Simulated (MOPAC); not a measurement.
# C4H9NO (butyramide) at PM6

Aim: the adiabatic ionisation energy of C4H9NO (butyramide) at PM6, from 2 runs. 

The calculation is run with MOPAC 23.2.5.

5 further runs of the same task are left out: 1 that didn't finish, 4 set aside as unsound or not needed.

**Experimental background.**

CRC Handbook of Chemistry and Physics quotes, for the gas at 298.15 K: heat of formation -67.4 kcal/mol.

The results are compared with them further down.

## (1) The structure to begin with

C4H9NO has 15 atoms, charge 0, and is taken as a singlet. SMILES: `CCCC(N)=O`. All atoms were displaced at random from a relaxed shape. The run starts from this shape.

Bond lengths: C1–C2 1.509 Å, C2–C3 1.532 Å, C3–C4 1.496 Å, C4–N5 1.339 Å, C4–O6 1.245 Å, C1–H7 1.101 Å, C1–H8 1.083 Å, C1–H9 1.103 Å, C2–H10 1.100 Å, C2–H11 1.102 Å, C3–H12 1.079 Å, C3–H13 1.125 Å, N5–H14 1.010 Å, N5–H15 1.006 Å. Some angles: C1–C2–C3 112.7°, C2–C3–C4 114.4°, C3–C4–N5 115.7°, C3–C4–O6 121.1°, N5–C4–O6 123.2°, C1–C2–H10 111.6°, C1–C2–H11 110.5°, C3–C2–H10 107.9°, C3–C2–H11 106.9°, C2–C1–H7 111.9°.

## (2) A structure relaxation at PM6

job.mop

```
PM6 EF PRECISE BONDS SINGLET CYCLES=300 DISP GNORM=0.01 AUX(PRECISION=6) THREADS=1
butyramide, PM6

C     -1.689087    -1.435465    -0.409764
C     -0.239185    -1.050037    -0.247509
C     -0.052268     0.443983     0.032656
C      1.372554     0.898463     0.041997
N      1.639913     1.951218     0.824495
O      2.237162     0.318861    -0.640376
H     -2.159756    -0.917475    -1.260236
H     -2.279914    -1.200017     0.467342
H     -1.787739    -2.521612    -0.571660
H      0.349454    -1.303045    -1.141351
H      0.211885    -1.593251     0.598517
H     -0.592592     0.738201     0.919387
H     -0.560094     0.994091    -0.807104
H      0.926618     2.414151     1.368770
H      2.578193     2.314161     0.844879
```

Command:

```bash
mopac job.mop
```

job.out (excerpt; [...] marks lines left out):

```text
MOPAC v23.2.5
PM6 CALCULATION RESULTS
[...]
 *  GNORM      - EXIT WHEN GRADIENT NORM DROPS BELOW 0.010
[...]
           Empirical Formula: C4 H9 N O  =    15 atoms
      MOLECULAR POINT GROUP   :   C1
[...]
 CYCLE:     1 TIME:   0.008 TIME LEFT:  2.00D  GRAD.:   126.383 HEAT: -59.13359
[...]
 CYCLE:   118 TIME:   0.008 TIME LEFT:  2.00D  GRAD.:     0.019 HEAT: -63.68062
[...]
     SCF FIELD WAS ACHIEVED
[...]
                              SUM =        -63.68062 KCAL/MOL = FINAL HEAT OF FORMATION
          TOTAL ENERGY            =      -1084.32810 EV
          ELECTRONIC ENERGY       =      -4285.84122 EV
          CORE-CORE REPULSION     =       3201.51312 EV
          COSMO AREA              =        134.45 SQUARE ANGSTROMS
          COSMO VOLUME            =        121.53 CUBIC ANGSTROMS
          GRADIENT NORM           =          0.01883          =       0.00486 PER ATOM
          IONIZATION POTENTIAL    =         10.434972 EV
          HOMO LUMO ENERGIES (EV) =        -10.435  1.174
          NO. OF FILLED LEVELS    =         18
          MOLECULAR WEIGHT        =         87.1212         POINT GROUP:  Cs
[...]
                             CARTESIAN COORDINATES
   1    C       -1.707749942    -1.446575229    -0.421826210
   2    C       -0.247964207    -1.008367318    -0.422812377
   3    C       -0.081172500     0.412662687     0.134227087
   4    C        1.374520428     0.824839703     0.123679301
   5    N        1.638235668     2.110424827     0.611982034
   6    O        2.304270724     0.141218103    -0.266290067
   7    H       -2.331853878    -0.790540960    -1.039064984
   8    H       -2.132121280    -1.452244756     0.588495754
   9    H       -1.810688131    -2.462824729    -0.822351081
  10    H        0.169740237    -1.055329392    -1.450011980
  11    H        0.368665983    -1.714306858     0.171532484
  12    H       -0.485961785     0.462224678     1.165600369
  13    H       -0.685510585     1.124492994    -0.464149672
[...]
              NET ATOMIC CHARGES AND DIPOLE CONTRIBUTIONS
  ATOM NO.   TYPE          CHARGE      No. of ELECS.   s-Pop       p-Pop
    1          C          -0.471716        4.4717     1.08269     3.38903
    2          C          -0.178193        4.1782     1.07668     3.10151
    3          C          -0.421066        4.4211     1.10643     3.31464
    4          C           0.620468        3.3795     1.07529     2.30425
    5          N          -0.622209        5.6222     1.48589     4.13632
    6          O          -0.541477        6.5415     1.85434     4.68714
    7          H           0.147806        0.8522     0.85219
    8          H           0.147813        0.8522     0.85219
    9          H           0.152303        0.8477     0.84770
   10          H           0.142477        0.8575     0.85752
   11          H           0.142538        0.8575     0.85746
   12          H           0.171968        0.8280     0.82803
[...]
 DIPOLE           X         Y         Z       TOTAL
 POINT-CHG.    -3.047     1.793     1.097     3.702
 HYBRID         0.107     0.526     0.200     0.573
 SUM           -2.940     2.319     1.297     3.962
[...]
 * JOB ENDED NORMALLY *
[...]
```

Run time: 0.52 s. Hardware: 1 thread of Arm Neoverse N1, shared host.

The path in brief:

```
step  energy from the first frame kept (eV)  largest force (eV/Å)
   0                                 0.0000                4.1983
   5                                -0.1767                0.5827
  10                                -0.1907                0.1002
  15                                -0.1933                0.0455
  20                                -0.1942                0.0222
  25                                -0.1948                0.0168
  30                                -0.1949                0.0030
  35                                -0.1949                0.0049
  40                                -0.1951                0.0115
  45                                -0.1956                0.0121
  50                                -0.1958                0.0114
  55                                -0.1959                0.0339
  60                                -0.1960                0.0098
  65                                -0.1964                0.0422
  70                                -0.1966                0.0108
  75                                -0.1967                0.0098
  80                                -0.1970                0.0152
  85                                -0.1971                0.0173
  90                                -0.1971                0.0062
  95                                -0.1972                0.0071
 100                                -0.1972                0.0020
 105                                -0.1972                0.0008
 110                                -0.1972                0.0014
 115                                -0.1972                0.0013
 117                                -0.1972                0.0004
```

After the run. Bond lengths: C1–C2 1.524 Å, C2–C3 1.535 Å, C3–C4 1.513 Å, C4–N5 1.400 Å, C4–O6 1.218 Å, C1–H7 1.096 Å, C1–H8 1.096 Å, C1–H9 1.097 Å, C2–H10 1.110 Å, C2–H11 1.110 Å, C3–H12 1.109 Å, C3–H13 1.109 Å, N5–H14 1.001 Å, N5–H15 1.008 Å. Some angles: C1–C2–C3 111.7°, C2–C3–C4 110.7°, C3–C4–N5 115.4°, C3–C4–O6 125.7°, N5–C4–O6 118.9°, C1–C2–H10 110.4°, C1–C2–H11 110.4°, C3–C2–H10 109.5°, C3–C2–H11 109.5°, C2–C1–H7 111.9°.

[end of part 1 of 2]
